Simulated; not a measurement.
**Si: C interstitial**

Theory: DFT PBE, scalar-relativistic, plane waves, PAW. (420 eV cutoff, 2×2×2 k-mesh, shifted by half a step, Gaussian smearing of 0.01 eV, collinear spin in charge +1 alone)

Host crystal, relaxed:

```
Si
1.0
     0.00000    2.73505    2.73505
     2.73505    0.00000    2.73505
     2.73505    2.73505    0.00000
Si
2
Direct
  0.75000 0.75000 0.75000
  0.50000 0.50000 0.50000
```

Supercell of 32 atoms, rows in host cell vectors: -1 -1 3; 3 -1 -1; -1 3 -1. Atoms relax at the host's cell from a start displaced at random by 0.06 Å near the defect, so other minima may exist. The cell is small, so energies carry finite-size errors of tenths of an eV. The host's Kohn–Sham gap is 0.61 eV. Atoms are taken from and returned to the elements' standard states. Charged cells are corrected for image charges with the computed static dielectric tensor (mean 13.0) and aligned with the host's potential at far atoms (alignment terms reach 0.09 eV; the program doubts the alignment in some charges, where it is up to 0.09 eV). No band-filling term is added, and the Fermi level counts from the host's valence band top.

Defect: C interstitial at (0.000, 0.000, 0.000) of the host cell.

**Question.** What is the formation energy of the neutral defect?

**Answer.** 3.46 eV.

**Question.** Does the neutral defect carry a moment, and how do its surroundings relax?

**Answer.** The neutral run had no spin polarisation, so a moment wasn't tested. The nearest neighbours before are 4 Si at 2.37 Å, 6 Si at 2.73 Å; after relaxation the atoms near the site are 1 Si at 1.75 Å, 2 Si at 1.82 Å; the largest move is 1.66 Å.

**Question.** Charges +1, 0 were computed. Which is stable where in the gap?

**Answer.** Among the charges computed the stable one is 0 at the valence band top and stays so across the gap. In charge +1 the extra carrier would gain by moving to a band edge of the host, so it isn't bound in the gap. In charge +1 the cell has partly filled bands: a level of the defect may be part filled, the carrier may sit in the host's bands, or levels may cross between the k points, so transitions that involve it are doubtful. Without the alignment that the program doubts, the level (+1/0) would lie at 0.07 eV, inside the gap, so these runs don't decide whether the defect changes charge there. Other sites of the defect weren't tried. Levels between neighbouring charges: (+1/0) -0.02 eV.

Cost: 3 runs of about 20 core-minutes in all, on Intel Xeon Platinum 8259CL (Skylake/Cascade Lake) (shared hosts).